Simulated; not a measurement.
# Al₂HO+ (triplet): correlated methods under varied settings

Aim: run Al₂HO+ (triplet) at one geometry under a spread of methods and options, and see what each costs and gives.

Program: an electronic-structure code, Gaussian basis. Level of theory: the settings change from run to run. These are calculated values, not measurements.

17 further runs of the same task are left out: 5 that didn't finish, 12 set aside as unsound or not needed.

## Step 1: The system

The geometry is a PBE0/def2-TZVP stationary point (not a proven minimum) of the parent state, kept for this charge and spin.

4 atoms, charge 1, spin multiplicity 3.

Atoms are counted from 1 here; the program's logs count them from 0.

Bond lengths: Al1–O2 1.691 Å, Al1–H4 1.610 Å, O2–Al3 1.688 Å. Angles: O2–Al1–H4 116.0°, Al1–O2–Al3 173.6°.

## Step 2: MP2 on ROHF/6-31G

Input file in.yaml:

```yaml
crystal:
  periodic: [false, false, false]
  atoms:
    - {symbol: Al, position_ang: [0.000000, -0.111408, 1.648884]}
    - {symbol: O, position_ang: [0.000000, 0.054822, -0.034166]}
    - {symbol: Al, position_ang: [0.000000, 0.031868, -1.721810]}
    - {symbol: H, position_ang: [0.000000, 1.258991, 2.494483]}
basis:
  gaussian: {orbitals: 6-31G}
total_charge: 1
magnetization: {spin_polarized: false, initial_magnetization: 2}
correlation: {method: mp2, electrons: valence}
accuracy: high
```

The run is started by

```bash
> dft run in.yaml --threads 1 --pin off --events-out ev --progress --plain --max-ram 2393MiB
```

Log:

```text
Functional definition: HF
  name "HF"
  cite "Fock, Z. Phys. 61, 126 (1930) doi:10.1007/BF01340294"
  parent pbe
  exchange = exact_x
  correlation = 0
785 factors; integrals over basis functions are off by at most 3.7e-9 eV
mean field evaluation 1: about -15198.8556 eV, gradient 7.2e1 eV
mean field evaluation 2: about -15198.8700 eV, gradient 7.2e1 eV
mean field evaluation 4: about -15209.9466 eV, gradient 1.8e1 eV
mean field evaluation 8: about -15210.9376 eV, gradient 4.0e-1 eV
mean field evaluation 16: about -15210.9398 eV, gradient 7.2e-7 eV
mean field evaluation 32: about -15208.9674 eV, gradient 6.5e-1 eV
mean field evaluation 64: about -15205.8575 eV, gradient 7.3e0 eV
mean field -15210.93982382 eV, -558.9917281800 hartree, gradient 2.1e-8 eV, S^2 2.000000; 6 other end points of the search recorded, 0 dependent functions left out
mean field evaluation 96: about -15198.8563 eV, gradient 5.3e1 eV
mean field evaluation 128: about -15210.9724 eV, gradient 1.2e0 eV
11 core orbitals not correlated: weight in the atoms' cores, before any rotation towards them, 1.000 or more for the frozen orbitals, at most 0.000 for the correlated occupied ones
reference -15210.93982382 eV, -558.9917281800 hartree; 7, 5 occupied and 19, 21 virtual orbitals, 785 factors
second order -4.46494785 eV of doubles, -0.02501864 eV of singles
Total energy: -15215.42979030 eV, -559.1567314050 hartree
```

Run time: 1.4 s. Hardware: 1 thread of Arm Neoverse V2, shared host.

## Step 3: NEVPT2(2,3)/6-31G

Changes to in.yaml since step 2:

```diff
@@ -11,3 +11,3 @@
 magnetization: {spin_polarized: false, initial_magnetization: 2}
-correlation: {method: mp2, electrons: valence}
-accuracy: high
+correlation: {method: sc_nevpt2, electrons: valence, active_space: {window: {electrons: 2, orbitals: 3}}}
+scf: {lower_state_search: off}
```

Launched as before.

Log:

```text
Functional definition: HF
  name "HF"
  cite "Fock, Z. Phys. 61, 126 (1930) doi:10.1007/BF01340294"
  parent pbe
  exchange = exact_x
  correlation = 0
these checks for a lower state are left out or cut short: stability, starts, cluster_reference, orbital_swaps, neighbouring_geometries, increment
384 factors; integrals over basis functions are off by at most 1.5e-4 eV
mean field evaluation 1: about -15198.8560 eV, gradient 7.2e1 eV
mean field evaluation 2: about -15198.8692 eV, gradient 7.2e1 eV
mean field evaluation 4: about -15209.9459 eV, gradient 1.8e1 eV
mean field evaluation 8: about -15210.9371 eV, gradient 4.0e-1 eV
mean field evaluation 16: about -15210.9393 eV, gradient 1.5e-6 eV
mean field -15210.93929362 eV, -558.9917086955 hartree, gradient 1.5e-6 eV, S^2 2.000000; 0 other end points of the search recorded, 0 dependent functions left out
reference -15210.93929362 eV, -558.9917086955 hartree; 18, 16 occupied and 19, 21 virtual orbitals, 384 factors
state -15210.93929362 eV, -558.9917086955 hartree
state -15210.93929362 eV, -558.9917086955 hartree; corrected -15215.41680832 eV, -559.1562543257 hartree
WARN: 1 active orbitals are nearly empty or full. The corrections depend on them more than the energy does, and are more stable in an active space without them
Total energy: -15215.41680832 eV, -559.1562543257 hartree
Checks for a lower state left out: stability, starts, cluster_reference, orbital_swaps, neighbouring_geometries, increment
```

Run time: 0.36 s. Hardware: 1 thread of Arm Neoverse V2, shared host.

From the report: 5 determinants; active occupations 1.00, 1.00, 0.00. The report marks this result as in doubt.

## Step 4: MP2 on UHF/cc-pVDZ

Input file in.yaml:

```yaml
crystal:
  periodic: [false, false, false]
  atoms:
    - {symbol: Al, position_ang: [0.000000, -0.111408, 1.648884]}
    - {symbol: O, position_ang: [0.000000, 0.054822, -0.034166]}
    - {symbol: Al, position_ang: [0.000000, 0.031868, -1.721810]}
    - {symbol: H, position_ang: [0.000000, 1.258991, 2.494483]}
basis:
  gaussian: {orbitals: cc-pVDZ}
total_charge: 1
magnetization: {spin_polarized: true, initial_magnetization: 2}
correlation: {method: mp2, electrons: outside_noble_gas}
output: {forces: true}
```

The command is unchanged.

Log:

```text
Functional definition: HF
  name "HF"
  cite "Fock, Z. Phys. 61, 126 (1930) doi:10.1007/BF01340294"
  parent pbe
  exchange = exact_x
  correlation = 0
533 factors; integrals over basis functions are off by at most 1.0e-3 eV
mean field evaluation 1: about -15200.7124 eV, gradient 5.3e1 eV
mean field evaluation 2: about -15200.7164 eV, gradient 5.3e1 eV
mean field evaluation 4: about -15212.6231 eV, gradient 4.9e0 eV
mean field evaluation 8: about -15212.9468 eV, gradient 2.7e-1 eV
mean field evaluation 16: about -15210.5344 eV, gradient 1.7e-1 eV
mean field evaluation 32: about -15210.6344 eV, gradient 9.9e-1 eV
mean field evaluation 64: about -15206.2848 eV, gradient 2.5e0 eV
mean field -15212.94932658 eV, -559.0655760444 hartree, gradient 5.1e-6 eV, S^2 2.010636; 4 other end points of the search recorded, 0 dependent functions left out
11 core orbitals not correlated: weight in the atoms' cores, before any rotation towards them, 1.000 or more for the frozen orbitals, at most 0.000 for the correlated occupied ones
reference -15212.94932658 eV, -559.0655760444 hartree; 7, 5 occupied and 37, 39 virtual orbitals, 533 factors
second order -6.83610951 eV of doubles, -0.00000000 eV of singles
the calculation of the forces begins
Total energy: -15219.78543609 eV, -559.3167984351 hartree
Atom 0 at     0.000000    -0.111408     1.648884 Å, force     0.000000    -0.247991     3.238260 eV/Å
Atom 1 at     0.000000     0.054822    -0.034166 Å, force     0.000000     0.401898    -3.564120 eV/Å
Atom 2 at     0.000000     0.031868    -1.721810 Å, force    -0.000000     0.009902     0.572396 eV/Å
Atom 3 at     0.000000     1.258991     2.494483 Å, force     0.000000    -0.163809    -0.246537 eV/Å
Dipole moment:     0.000000    -0.082180    -1.430825 e Å
```

Run time: 2.1 s. Hardware: 1 thread of Arm Neoverse V2, shared host.

From the report: ⟨S²⟩ of the determinant 2.011 (pure triplet: 2.00).

## Step 5: HF/cc-pVDZ

Changes to in.yaml since step 4:

```diff
@@ -10,4 +10,5 @@
 total_charge: 1
-magnetization: {spin_polarized: true, initial_magnetization: 2}
-correlation: {method: mp2, electrons: outside_noble_gas}
-output: {forces: true}
+magnetization: {spin_polarized: false, initial_magnetization: 2}
+hamiltonian: {xc: hf}
+accuracy: high
+output: {orbitals: {seedname: orbitals}}
```

Same command.

Log:

```text
Functional definition: HF
  name "HF"
  cite "Fock, Z. Phys. 61, 126 (1930) doi:10.1007/BF01340294"
  parent pbe
  exchange = exact_x
  correlation = 0
1128 factors; integrals over basis functions are off by at most 3.4e-9 eV
mean field evaluation 1: about -15200.6966 eV, gradient 7.3e1 eV
mean field evaluation 2: about -15200.7053 eV, gradient 7.3e1 eV
mean field evaluation 4: about -15211.8701 eV, gradient 1.8e1 eV
mean field evaluation 8: about -15212.8900 eV, gradient 4.9e-1 eV
mean field evaluation 16: about -15212.8930 eV, gradient 4.5e-8 eV
mean field evaluation 32: about -15210.4214 eV, gradient 2.9e0 eV
mean field evaluation 64: about -15205.1100 eV, gradient 1.4e1 eV
mean field evaluation 96: about -15203.4075 eV, gradient 2.0e1 eV
mean field -15212.89304134 eV, -559.0635076001 hartree, gradient 4.5e-8 eV, S^2 2.000000; 0 other end points of the search recorded, 0 dependent functions left out
reference -15212.89304134 eV, -559.0635076001 hartree; 18, 16 occupied and 37, 39 virtual orbitals, 1128 factors
Total energy: -15212.89304134 eV, -559.0635076001 hartree
```

It took 1.3 s on 1 thread of Arm Neoverse V2, shared host.

## Step 6: CISD/cc-pVDZ

Changes to in.yaml since step 5:

```diff
@@ -8,7 +8,5 @@
 basis:
-  gaussian: {orbitals: cc-pVDZ}
+  gaussian: {orbitals: cc-pVDZ, fitting: {mean_field: def2-universal-jkfit}}
 total_charge: 1
 magnetization: {spin_polarized: false, initial_magnetization: 2}
-hamiltonian: {xc: hf}
-accuracy: high
-output: {orbitals: {seedname: orbitals}}
+correlation: {active_space: {ras: {orbitals: [5, 2, 37], electrons: 12, max_holes: 2, max_particles: 2}, fixed_orbitals: true}}
```

Same command.

Log:

```text
Functional definition: HF
  name "HF"
  cite "Fock, Z. Phys. 61, 126 (1930) doi:10.1007/BF01340294"
  parent pbe
  exchange = exact_x
  correlation = 0
351 factors; integrals over basis functions are off by at most 4.1e-1 eV
mean field evaluation 1: about -15200.7083 eV, gradient 7.3e1 eV
mean field evaluation 2: about -15186.2391 eV, gradient 9.7e1 eV
mean field evaluation 4: about -15212.8398 eV, gradient 3.1e0 eV
mean field evaluation 8: about -15212.8921 eV, gradient 1.0e-6 eV
mean field evaluation 16: about -15210.7314 eV, gradient 1.4e0 eV
mean field evaluation 32: about -15210.7314 eV, gradient 1.4e0 eV
mean field evaluation 64: about -15211.0262 eV, gradient 2.6e0 eV
mean field -15212.89205021 eV, -559.0634711766 hartree, gradient 1.0e-6 eV, S^2 2.000000; 7 other end points of the search recorded, 0 dependent functions left out
reference -15212.89205021 eV, -559.0634711766 hartree; 18, 16 occupied and 37, 39 virtual orbitals, 351 factors
state -15219.58611643 eV, -559.3094735727 hartree
Total energy: -15219.58611643 eV, -559.3094735727 hartree
```

It took 3.6 s on 1 thread of Arm Neoverse V2, shared host.

From the report: 156,594 determinants.

## Step 7: MP2 on UHF/cc-pVDZ

Input file in.yaml:

```yaml
crystal:
  periodic: [false, false, false]
  atoms:
    - {symbol: Al, position_ang: [0.000000, -0.111408, 1.648884]}
    - {symbol: O, position_ang: [0.000000, 0.054822, -0.034166]}
    - {symbol: Al, position_ang: [0.000000, 0.031868, -1.721810]}
    - {symbol: H, position_ang: [0.000000, 1.258991, 2.494483]}
basis:
  gaussian: {orbitals: cc-pVDZ}
total_charge: 1
magnetization: {spin_polarized: true, initial_magnetization: 2}
correlation: {method: mp2, electrons: valence}
output: {forces: true}
```

The command is unchanged.

Log:

```text
Functional definition: HF
  name "HF"
  cite "Fock, Z. Phys. 61, 126 (1930) doi:10.1007/BF01340294"
  parent pbe
  exchange = exact_x
  correlation = 0
533 factors; integrals over basis functions are off by at most 1.0e-3 eV
mean field evaluation 1: about -15200.7124 eV, gradient 5.3e1 eV
mean field evaluation 2: about -15200.7164 eV, gradient 5.3e1 eV
mean field evaluation 4: about -15212.6231 eV, gradient 4.9e0 eV
mean field evaluation 8: about -15212.9468 eV, gradient 2.7e-1 eV
mean field evaluation 16: about -15210.5344 eV, gradient 1.7e-1 eV
mean field evaluation 32: about -15210.6344 eV, gradient 9.9e-1 eV
mean field evaluation 64: about -15206.2848 eV, gradient 2.5e0 eV
mean field -15212.94932658 eV, -559.0655760444 hartree, gradient 5.1e-6 eV, S^2 2.010636; 4 other end points of the search recorded, 0 dependent functions left out
11 core orbitals not correlated: weight in the atoms' cores, before any rotation towards them, 1.000 or more for the frozen orbitals, at most 0.000 for the correlated occupied ones
reference -15212.94932658 eV, -559.0655760444 hartree; 7, 5 occupied and 37, 39 virtual orbitals, 533 factors
second order -6.83610951 eV of doubles, -0.00000000 eV of singles
the calculation of the forces begins
Total energy: -15219.78543609 eV, -559.3167984351 hartree
Atom 0 at     0.000000    -0.111408     1.648884 Å, force     0.000000    -0.247991     3.238260 eV/Å
Atom 1 at     0.000000     0.054822    -0.034166 Å, force     0.000000     0.401898    -3.564120 eV/Å
Atom 2 at     0.000000     0.031868    -1.721810 Å, force    -0.000000     0.009902     0.572396 eV/Å
Atom 3 at     0.000000     1.258991     2.494483 Å, force     0.000000    -0.163809    -0.246537 eV/Å
Dipole moment:     0.000000    -0.082180    -1.430825 e Å
```

Run time: 2.1 s. Hardware: 1 thread of Arm Neoverse V2, shared host.

From the report: ⟨S²⟩ of the determinant 2.011 (pure triplet: 2.00).

(Continued in part 2 of 2.)
